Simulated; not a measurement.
**Al3H (triplet): PBE, r2SCAN, B97M-V, PBE0, B3LYP, wB97M-V over vertical spin and charge gaps, cc-pVTZ**

How well do these functionals follow the top wave-function level for Al3H (triplet) over vertical spin and charge gaps?

The runs use an electronic-structure code, Gaussian basis; cc-pVTZ, all electrons in the functionals.

To be run: PBE, r2SCAN, B97M-V, PBE0, B3LYP, wB97M-V, at charge 0, triplet; charge 0, singlet; charge 0, quintet; charge 1, doublet; charge 1, quartet (not every functional at every point).

4 further runs of the same task are left out: 4 set aside as unsound or not needed. Runs told in other sessions of the task aren't counted.

## 1. What is computed

The geometry is a PBE0/def2-TZVP stationary point (not a proven minimum).

4 atoms, charge 0, spin multiplicity 3.

Atoms are counted from 1 here; the program's logs count them from 0.

Bond lengths: Al1–Al2 2.593 Å, Al1–H4 1.950 Å, Al2–Al3 2.593 Å, Al2–H4 1.874 Å, Al3–H4 1.950 Å. Angles: Al2–Al1–H4 46.1°, Al1–Al2–Al3 97.1°, Al1–Al2–H4 48.5°, Al3–Al2–H4 48.5°, Al2–Al3–H4 46.1°, Al1–H4–Al2 85.4°, Al1–H4–Al3 170.8°, Al2–H4–Al3 85.4°.

As a file:

| atom | x (Å) | y (Å) | z (Å) |
| --- | --- | --- | --- |
| Al1 | 0.0000 | 0.5635 | 1.9433 |
| Al2 | 0.0000 | -1.1538 | 0.0000 |
| Al3 | 0.0000 | 0.5635 | -1.9433 |
| H4 | 0.0000 | 0.7202 | 0.0000 |

No dispersion term is added; B97M-V, wB97M-V hold VV10 nonlocal correlation. B3LYP takes the VWN-RPA correlation.

The geometry shown and the zero of energy belong to the point charge 0, triplet. The yardstick, UCCSD(T), and other wave-function levels (R restricted, U unrestricted, valence and pair active spaces) come from earlier runs.

## 2. PBE, charge 0, triplet

The input, in.yaml:

```yaml
crystal:
  periodic: [false, false, false]
  atoms:
    - {symbol: Al, position_ang: [0.000000, 0.563450, 1.943331]}
    - {symbol: Al, position_ang: [0.000000, -1.153806, 0.000000]}
    - {symbol: Al, position_ang: [0.000000, 0.563450, -1.943331]}
    - {symbol: H, position_ang: [0.000000, 0.720211, 0.000000]}
basis:
  gaussian: {orbitals: cc-pVTZ}
magnetization: {spin_polarized: true, initial_magnetization: 2}
hamiltonian: {xc: {name: PBE}}
output: {orbitals: {seedname: orbitals}}
```

Command:

```
$ dft run in.yaml --threads 2 --pin off --events-out ev --progress --plain --max-ram 24576MiB --backend cuda --devices 0, --max-vram 18GiB
```

Standard output, shortened:

```text
Functional definition: PBE
  name "PBE"
  cite "Perdew, Burke & Ernzerhof, Phys. Rev. Lett. 77, 3865 (1996) doi:10.1103/PhysRevLett.77.3865"
  parent pbe
[...]
879 factors; their error is unknown
[...]
mean field -19794.35185693 eV, -727.4290136487 hartree, gradient 1.6e-5 eV, S^2 2.015280; 3 other end points of the search recorded, 0 dependent functions left out
reference -19794.35189026 eV, -727.4290148733 hartree; 21, 19 occupied and 95, 97 virtual orbitals, 879 factors
Total energy: -19794.35189026 eV, -727.4290148733 hartree
```

It took 8.5 s on 1 × H100 (card shared with other runs) with 2 threads of AMD EPYC 7R13, shared host; peak host memory 0.77 GiB.

From the report: ⟨S²⟩ of the determinant 2.015 (pure triplet: 2.00).

## 3. PBE, charge 0, singlet

Edit in.yaml of step 2 so:

```diff
@@ -9,3 +9,3 @@
   gaussian: {orbitals: cc-pVTZ}
-magnetization: {spin_polarized: true, initial_magnetization: 2}
+magnetization: {spin_polarized: true, initial_magnetization: 0}
 hamiltonian: {xc: {name: PBE}}
```

Command:

```
$ dft run in.yaml --threads 1 --pin off --events-out ev --progress --plain --max-ram 4096MiB --backend cpu
```

Standard output, shortened:

```text
Functional definition: PBE
  name "PBE"
  cite "Perdew, Burke & Ernzerhof, Phys. Rev. Lett. 77, 3865 (1996) doi:10.1103/PhysRevLett.77.3865"
  parent pbe
[...]
879 factors; their error is unknown
[...]
mean field -19794.28903921 eV, -727.4267051398 hartree, gradient 1.9e-6 eV, S^2 0.940327; 18 other end points of the search recorded, 0 dependent functions left out
reference -19794.28907104 eV, -727.4267063097 hartree; 20, 20 occupied and 96, 96 virtual orbitals, 879 factors
Total energy: -19794.28907104 eV, -727.4267063097 hartree
```

Run time: 40 s. Hardware: 1 thread of AMD EPYC 7R13, shared host; peak memory 0.3 GiB.

From the report: ⟨S²⟩ of the determinant 0.940 (pure singlet: 0.00). The determinant of PBE (⟨S²⟩ 0.94) is far from a pure spin state, so its energy mixes those of several spin states; that is harmless only where they are near-degenerate.

From charge 0, triplet: +1.4 kcal/mol.

## 4. PBE, charge 0, quintet

Edit in.yaml of step 3 so:

```diff
@@ -9,3 +9,3 @@
   gaussian: {orbitals: cc-pVTZ}
-magnetization: {spin_polarized: true, initial_magnetization: 0}
+magnetization: {spin_polarized: true, initial_magnetization: 4}
 hamiltonian: {xc: {name: PBE}}
```

Command:

```
$ dft run in.yaml --threads 2 --pin off --events-out ev --progress --plain --max-ram 24576MiB --backend cuda --devices 0, --max-vram 18GiB
```

Standard output, shortened:

```text
Functional definition: PBE
  name "PBE"
  cite "Perdew, Burke & Ernzerhof, Phys. Rev. Lett. 77, 3865 (1996) doi:10.1103/PhysRevLett.77.3865"
  parent pbe
[...]
879 factors; their error is unknown
[...]
mean field -19792.01422061 eV, -727.3431070985 hartree, gradient 2.6e-6 eV, S^2 6.013848; 13 other end points of the search recorded, 0 dependent functions left out
reference -19792.01425626 eV, -727.3431084086 hartree; 22, 18 occupied and 94, 98 virtual orbitals, 879 factors
Total energy: -19792.01425626 eV, -727.3431084086 hartree
```

Wall time 13 s (1 × H100 (card shared with other runs) with 2 threads of AMD EPYC 7R13, shared host); peak host memory 0.77 GiB.

From the report: ⟨S²⟩ of the determinant 6.014 (pure quintet: 6.00).

From charge 0, triplet: +53.9 kcal/mol.

## 5. PBE, charge 1, doublet

Edit in.yaml of step 4 so:

```diff
@@ -9,3 +9,4 @@
   gaussian: {orbitals: cc-pVTZ}
-magnetization: {spin_polarized: true, initial_magnetization: 4}
+total_charge: 1
+magnetization: {spin_polarized: true, initial_magnetization: 1}
 hamiltonian: {xc: {name: PBE}}
```

Launched as before.

Standard output, shortened:

```text
Functional definition: PBE
  name "PBE"
  cite "Perdew, Burke & Ernzerhof, Phys. Rev. Lett. 77, 3865 (1996) doi:10.1103/PhysRevLett.77.3865"
  parent pbe
[...]
879 factors; their error is unknown
[...]
mean field -19787.92774072 eV, -727.1929317322 hartree, gradient 3.5e-6 eV, S^2 0.755377; 5 other end points of the search recorded, 0 dependent functions left out
reference -19787.92777705 eV, -727.1929330673 hartree; 20, 19 occupied and 96, 97 virtual orbitals, 879 factors
Total energy: -19787.92777705 eV, -727.1929330673 hartree
```

Wall time 14 s (1 × H100 (card shared with other runs) with 2 threads of AMD EPYC 7R13, shared host); peak host memory 0.77 GiB.

From the report: ⟨S²⟩ of the determinant 0.755 (pure doublet: 0.75).

From charge 0, triplet: +148.1 kcal/mol.

## 6. PBE, charge 1, quartet

Edit in.yaml of step 5 so:

```diff
@@ -10,3 +10,3 @@
 total_charge: 1
-magnetization: {spin_polarized: true, initial_magnetization: 1}
+magnetization: {spin_polarized: true, initial_magnetization: 3}
 hamiltonian: {xc: {name: PBE}}
```

Same command.

Standard output, shortened:

```text
Functional definition: PBE
  name "PBE"
  cite "Perdew, Burke & Ernzerhof, Phys. Rev. Lett. 77, 3865 (1996) doi:10.1103/PhysRevLett.77.3865"
  parent pbe
[...]
879 factors; their error is unknown
[...]
mean field -19786.57094012 eV, -727.1430702298 hartree, gradient 6.0e-5 eV, S^2 3.759859; 10 other end points of the search recorded, 0 dependent functions left out
reference -19786.57097978 eV, -727.1430716872 hartree; 21, 18 occupied and 95, 98 virtual orbitals, 879 factors
Total energy: -19786.57097978 eV, -727.1430716872 hartree
```

It took 12 s on 1 × H100 (card shared with other runs) with 2 threads of AMD EPYC 7R13, shared host; peak host memory 0.78 GiB.

From the report: ⟨S²⟩ of the determinant 3.760 (pure quartet: 3.75).

From charge 0, triplet: +179.4 kcal/mol.

## 7. r2SCAN, charge 0, triplet

Edit in.yaml of step 6 so:

```diff
@@ -9,5 +9,3 @@
   gaussian: {orbitals: cc-pVTZ}
-total_charge: 1
-magnetization: {spin_polarized: true, initial_magnetization: 3}
-hamiltonian: {xc: {name: PBE}}
-output: {orbitals: {seedname: orbitals}}
+magnetization: {spin_polarized: true, initial_magnetization: 2}
+hamiltonian: {xc: {name: r2SCAN}}
```

The command is unchanged.

Standard output, shortened:

```text
Functional definition: r2SCAN
  name "r2SCAN"
  cite "Furness, Kaplan, Ning, Perdew & Sun, J. Phys. Chem. Lett. 11, 8208 (2020) doi:10.1021/acs.jpclett.0c02405"
  cite "Furness, Kaplan, Ning, Perdew & Sun, J. Phys. Chem. Lett. 11, 9248 (2020) doi:10.1021/acs.jpclett.0c03077"
  parent r2scan
[...]
879 factors; their error is unknown
[...]
mean field -19802.96178574 eV, -727.7454226962 hartree, gradient 5.9e-5 eV, S^2 2.043700; 2 other end points of the search recorded, 0 dependent functions left out
reference -19802.96180197 eV, -727.7454232929 hartree; 21, 19 occupied and 95, 97 virtual orbitals, 879 factors
Total energy: -19802.96180197 eV, -727.7454232929 hartree
```

Run time: 11 s. Hardware: 1 × H100 (card shared with other runs) with 2 threads of AMD EPYC 7R13, shared host; peak host memory 0.81 GiB.

From the report: ⟨S²⟩ of the determinant 2.044 (pure triplet: 2.00).

## 8. r2SCAN, charge 0, singlet

Edit in.yaml of step 7 so:

```diff
@@ -9,3 +9,3 @@
   gaussian: {orbitals: cc-pVTZ}
-magnetization: {spin_polarized: true, initial_magnetization: 2}
+magnetization: {spin_polarized: true, initial_magnetization: 0}
 hamiltonian: {xc: {name: r2SCAN}}
```

Command:

```
$ dft run in.yaml --threads 1 --pin off --events-out ev --progress --plain --max-ram 4096MiB --backend cpu
```

Standard output, shortened:

```text
Functional definition: r2SCAN
  name "r2SCAN"
  cite "Furness, Kaplan, Ning, Perdew & Sun, J. Phys. Chem. Lett. 11, 8208 (2020) doi:10.1021/acs.jpclett.0c02405"
  cite "Furness, Kaplan, Ning, Perdew & Sun, J. Phys. Chem. Lett. 11, 9248 (2020) doi:10.1021/acs.jpclett.0c03077"
  parent r2scan
[...]
879 factors; their error is unknown
[...]
mean field -19802.96755683 eV, -727.7456347801 hartree, gradient 6.3e-6 eV, S^2 1.055487; 18 other end points of the search recorded, 0 dependent functions left out
reference -19802.96757307 eV, -727.7456353768 hartree; 20, 20 occupied and 96, 96 virtual orbitals, 879 factors
Total energy: -19802.96757307 eV, -727.7456353768 hartree
```

Wall time 1.8 min (1 thread of AMD EPYC 7R13, shared host); peak memory 0.35 GiB.

From the report: ⟨S²⟩ of the determinant 1.055 (pure singlet: 0.00). The determinant of r2SCAN (⟨S²⟩ 1.06) is far from a pure spin state, so its energy mixes those of several spin states; that is harmless only where they are near-degenerate.

From charge 0, triplet: -0.1 kcal/mol.

## 9. r2SCAN, charge 0, quintet

Edit in.yaml of step 8 so:

```diff
@@ -9,3 +9,4 @@
   gaussian: {orbitals: cc-pVTZ}
-magnetization: {spin_polarized: true, initial_magnetization: 0}
+magnetization: {spin_polarized: true, initial_magnetization: 4}
 hamiltonian: {xc: {name: r2SCAN}}
+output: {forces: true}
```

Command:

```
$ dft run in.yaml --threads 2 --pin off --events-out ev --progress --plain --max-ram 24576MiB --backend cuda --devices 0, --max-vram 18GiB
```

Standard output:

```text
Functional definition: r2SCAN
  name "r2SCAN"
  cite "Furness, Kaplan, Ning, Perdew & Sun, J. Phys. Chem. Lett. 11, 8208 (2020) doi:10.1021/acs.jpclett.0c02405"
  cite "Furness, Kaplan, Ning, Perdew & Sun, J. Phys. Chem. Lett. 11, 9248 (2020) doi:10.1021/acs.jpclett.0c03077"
  parent r2scan
  parameter k0 = 0.174
  parameter k1 = 0.065
  parameter a1 = 4.9479
  exchange = r2scan_x(k0 = k0, k1 = k1, a1 = a1)
  correlation = r2scan_c
879 factors; their error is unknown
mean field evaluation 1: about -19797.8556 eV, gradient 1.6e1 eV
mean field evaluation 2: about -19786.6580 eV, gradient 3.1e1 eV
mean field evaluation 4: about -19799.8270 eV, gradient 8.0e0 eV
mean field evaluation 8: about -19800.9062 eV, gradient 1.4e-1 eV
mean field evaluation 16: about -19800.8893 eV, gradient 2.6e-3 eV
mean field evaluation 32: about -19800.5572 eV, gradient 2.5e-2 eV
mean field evaluation 64: about -19800.2309 eV, gradient 2.0e-3 eV
mean field evaluation 96: about -19799.4400 eV, gradient 7.2e-1 eV
mean field evaluation 128: about -19800.5268 eV, gradient 6.9e-1 eV
mean field -19800.88930756 eV, -727.6692605280 hartree, gradient 1.6e-5 eV, S^2 6.027036; 16 other end points of the search recorded, 0 dependent functions left out
the calculation of the forces begins
reference -19800.88932425 eV, -727.6692611414 hartree; 22, 18 occupied and 94, 98 virtual orbitals, 879 factors
Total energy: -19800.88932425 eV, -727.6692611414 hartree
Atom 0 at     0.000000     0.563450     1.943331 Å, force    -0.000000    -0.431081    -0.528803 eV/Å
Atom 1 at     0.000000    -1.153806     0.000000 Å, force    -0.000000     0.247242    -0.000000 eV/Å
Atom 2 at     0.000000     0.563450    -1.943331 Å, force    -0.000000    -0.431081     0.528803 eV/Å
Atom 3 at     0.000000     0.720211     0.000000 Å, force     0.000000     0.614919    -0.000000 eV/Å
Dipole moment:    -0.000000     0.018408     0.000000 e Å
```

Run time: 15 s. Hardware: 1 × H100 (card shared with other runs) with 2 threads of AMD EPYC 7R13, shared host; peak host memory 0.82 GiB.

From the report: ⟨S²⟩ of the determinant 6.027 (pure quintet: 6.00).

From charge 0, triplet: +47.8 kcal/mol.

## 10. r2SCAN, charge 1, doublet

Edit in.yaml of step 9 so:

```diff
@@ -9,4 +9,4 @@
   gaussian: {orbitals: cc-pVTZ}
-magnetization: {spin_polarized: true, initial_magnetization: 4}
+total_charge: 1
+magnetization: {spin_polarized: true, initial_magnetization: 1}
 hamiltonian: {xc: {name: r2SCAN}}
-output: {forces: true}
```

Same command.

Standard output, shortened:

```text
Functional definition: r2SCAN
  name "r2SCAN"
  cite "Furness, Kaplan, Ning, Perdew & Sun, J. Phys. Chem. Lett. 11, 8208 (2020) doi:10.1021/acs.jpclett.0c02405"
  cite "Furness, Kaplan, Ning, Perdew & Sun, J. Phys. Chem. Lett. 11, 9248 (2020) doi:10.1021/acs.jpclett.0c03077"
  parent r2scan
[...]
879 factors; their error is unknown
[...]
mean field -19796.42591987 eV, -727.5052340558 hartree, gradient 1.2e-5 eV, S^2 0.760747; 6 other end points of the search recorded, 0 dependent functions left out
reference -19796.42593773 eV, -727.5052347122 hartree; 20, 19 occupied and 96, 97 virtual orbitals, 879 factors
Total energy: -19796.42593773 eV, -727.5052347122 hartree
```

It took 17 s on 1 × H100 (card shared with other runs) with 2 threads of AMD EPYC 7R13, shared host; peak host memory 0.82 GiB.

From the report: ⟨S²⟩ of the determinant 0.761 (pure doublet: 0.75).

From charge 0, triplet: +150.7 kcal/mol.

## 11. r2SCAN, charge 1, quartet

Edit in.yaml of step 10 so:

```diff
@@ -10,3 +10,3 @@
 total_charge: 1
-magnetization: {spin_polarized: true, initial_magnetization: 1}
+magnetization: {spin_polarized: true, initial_magnetization: 3}
 hamiltonian: {xc: {name: r2SCAN}}
```

Launched as before.

Standard output, shortened:

```text
Functional definition: r2SCAN
  name "r2SCAN"
  cite "Furness, Kaplan, Ning, Perdew & Sun, J. Phys. Chem. Lett. 11, 8208 (2020) doi:10.1021/acs.jpclett.0c02405"
  cite "Furness, Kaplan, Ning, Perdew & Sun, J. Phys. Chem. Lett. 11, 9248 (2020) doi:10.1021/acs.jpclett.0c03077"
  parent r2scan
[...]
879 factors; their error is unknown
[...]
mean field -19795.30550759 eV, -727.4640596639 hartree, gradient 5.4e-6 eV, S^2 3.770708; 3 other end points of the search recorded, 0 dependent functions left out
reference -19795.30552588 eV, -727.4640603361 hartree; 21, 18 occupied and 95, 98 virtual orbitals, 879 factors
Total energy: -19795.30552588 eV, -727.4640603361 hartree
```

It took 8 s on 1 × H100 (card shared with other runs) with 2 threads of AMD EPYC 7R13, shared host; peak host memory 0.79 GiB.

From the report: ⟨S²⟩ of the determinant 3.771 (pure quartet: 3.75).

From charge 0, triplet: +176.6 kcal/mol.

## 12. B97M-V, charge 0, triplet

Edit in.yaml of step 11 so:

```diff
@@ -9,4 +9,3 @@
   gaussian: {orbitals: cc-pVTZ}
-total_charge: 1
-magnetization: {spin_polarized: true, initial_magnetization: 3}
-hamiltonian: {xc: {name: r2SCAN}}
+magnetization: {spin_polarized: true, initial_magnetization: 2}
+hamiltonian: {xc: {name: B97M-V}}
```

The command is unchanged.

Standard output, shortened:

```text
Functional definition: B97M-V
  name "B97M-V"
  cite "Mardirossian & Head-Gordon, J. Chem. Phys. 142, 074111 (2015) doi:10.1063/1.4907719"
  cite "Becke, J. Chem. Phys. 107, 8554 (1997) doi:10.1063/1.475007"
  cite "Vydrov & Van Voorhis, J. Chem. Phys. 133, 244103 (2010) doi:10.1063/1.3521275"
  # Of w^i u^j: cxij and so on, Table III.
[...]
  gx(w, u) = cx00 + cx01*u + cx02*u^2 + (cx10 + cx11*u)*w
[...]
  gos(w, u) = cos00 + cos01*u + cos03*u^3 + cos10*w + cos32*w^3*u^2
[...]
      + integral(e_c_pw_mod_opposite_spin*gos(b97_w_opposite, b97_u_opposite)) + vv10(b, c)
879 factors; their error is unknown
[...]
mean field -19800.58934957 eV, -727.6582372753 hartree, gradient 4.6e-5 eV, S^2 2.021947; 0 other end points of the search recorded, 0 dependent functions left out
reference -19800.58939769 eV, -727.6582390434 hartree; 21, 19 occupied and 95, 97 virtual orbitals, 879 factors
Total energy: -19800.58939769 eV, -727.6582390434 hartree
```

Run time: 9 s. Hardware: 1 × H100 (card shared with other runs) with 2 threads of AMD EPYC 7R13, shared host; peak host memory 0.87 GiB.

From the report: ⟨S²⟩ of the determinant 2.022 (pure triplet: 2.00).

(Continued in part 2 of 3.)
